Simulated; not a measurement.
1T (CdI2-type) ZrSe2, treated with RPBE (plane waves, PAW).

Numerical settings: plane-wave cutoff 520 eV, 12×12×6 k mesh (along the axes of the cell as run), Fermi–Dirac smearing 0.01 eV, scalar-relativistic PAW data made under PBE.

Properties against volume:

Shape and atoms are relaxed at each volume.

```tsv
V (Å³/atom)	P (GPa)	direct gap at Γ (eV)	smallest gap on the k mesh (eV)	c (Å)
33.487	0.09	1.180	0.584	7.886
34.185	0.04	1.181	0.593	8.043
34.882	0.00	1.182	0.600	8.201
35.580	-0.03	1.183	0.606	8.362
36.278	-0.04	1.183	0.609	8.523
```

The fundamental gap (0.60 eV at the equilibrium volume, with added k points) lies elsewhere than Γ–Γ.

Measured, for comparison: band gap 1.18 eV (temperature not stated, not corrected to a static lattice, fundamental, indirect, our sources range from 0.90 to 1.20; as tabulated in Rybak et al. (2022), arXiv:2210.12074).

Note: RPBE barely binds the layers, so the relaxed cell (34.9 Å³/atom) lies far above the published volume (25.2 Å³/atom), in a very shallow minimum. The whole series has the layers pulled too far apart, and its gaps and their weak change with volume don't stand for the real crystal; the cell comes from a level without a dispersion term, which matters for the spacing of layers, chains or molecules.

Spin–orbit coupling is not included.

The program is a quantum-chemistry and plane-wave code.
